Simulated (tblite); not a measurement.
# C4H8 (cis-2-butene): GFN1-xTB

Wanted: energy and forces of C4H8 (cis-2-butene). 

Program for the calculation: tblite 0.8.0.

11 further runs of the same task are left out: 11 set aside as unsound or not needed.

**1. The system as given**

C4H8 has 12 atoms, charge 0, and is taken as a singlet. SMILES: `C/C=C\C`. Geometry: relaxed at PBE0-D4/def2-TZVP.

Bond lengths: C1–C2 1.491 Å, C2–C3 1.330 Å, C3–C4 1.491 Å, C1–H5 1.095 Å, C1–H6 1.095 Å, C1–H7 1.090 Å, C2–H8 1.088 Å, C3–H9 1.088 Å, C4–H10 1.095 Å, C4–H11 1.090 Å, C4–H12 1.095 Å. Some angles: C1–C2–C3 127.6°, C2–C3–C4 127.6°, C1–C2–H8 115.2°, C3–C2–H8 117.2°, C2–C1–H5 110.7°, C2–C1–H6 110.7°, C2–C1–H7 112.9°, C2–C3–H9 117.2°, C4–C3–H9 115.2°, C3–C4–H10 110.7°.

**2. Energy and forces at GFN1-xTB**

The input, job.py:

```python
import json
import numpy as np
from ase import Atom, Atoms
from tblite.ase import TBLite
from ase.units import Hartree
from ase.units import Debye

mol = Atoms([
    Atom("C", (-1.021990, 1.259800, -0.102080)),
    Atom("C", (-0.674530, 0.097590, 0.764880)),
    Atom("C", (0.275700, -0.810920, 0.562050)),
    Atom("C", (1.227960, -0.891580, -0.582400)),
    Atom("H", (-2.064420, 1.199680, -0.431230)),
    Atom("H", (-0.924520, 2.199130, 0.451770)),
    Atom("H", (-0.394570, 1.329310, -0.990670)),
    Atom("H", (-1.277230, -0.006670, 1.664540)),
    Atom("H", (0.382190, -1.593540, 1.310170)),
    Atom("H", (1.119850, -1.844880, -1.109860)),
    Atom("H", (1.088360, -0.090460, -1.308280)),
    Atom("H", (2.263210, -0.847470, -0.228900)),
])
start = mol.get_positions()

mol.calc = TBLite(
    method="GFN1-xTB",
    charge=0,
    multiplicity=1,
    accuracy=0.1,
    verbosity=0,
)
print(f"Energy: {mol.get_potential_energy() / Hartree:.6f} Eh")
print(f"Dipole: {np.linalg.norm(mol.get_dipole_moment()) / Debye:.4f} D")
print("Charges:", np.round(mol.get_charges(), 4))
print("Forces (eV/angstrom):")
for a, F in zip(mol, mol.get_forces()):
    print(f"{a.symbol:<2} {F[0]:11.6f} {F[1]:11.6f} {F[2]:11.6f}")
json.dump(dict(energy=mol.get_potential_energy(), forces=mol.get_forces().tolist(), dipole=mol.get_dipole_moment().tolist(), charges=mol.get_charges().tolist(),
               symbols=mol.get_chemical_symbols(), start=start.tolist(), final=mol.positions.tolist()), open("results.json", "w"))
```

On the command line:

```
$ python job.py
```

**Question.** What will come out? Wanted: total energy; dipole moment; largest force on an atom.

Computed results:

Level: GFN1-xTB.

```
                quantity         value
            total energy  -12.74777 Eh
           dipole moment        0.24 D
largest force on an atom    0.425 eV/Å
```

The largest force is 0.42 eV/Å: the shape isn't a stationary point for this species at this level. Experiment gives 0.26 D for the dipole moment (NIST CCCBDB), so the computed value is 0.02 D (6 %) too low.

**Sources of the measured values.**

NIST CCCBDB quotes, for the gas: dipole moment 0.26 D.

The tblite run behind this (12 atoms in its input) took 0.16 s of wall time on one thread of Arm Neoverse V1. The host was shared, so the time is rough.
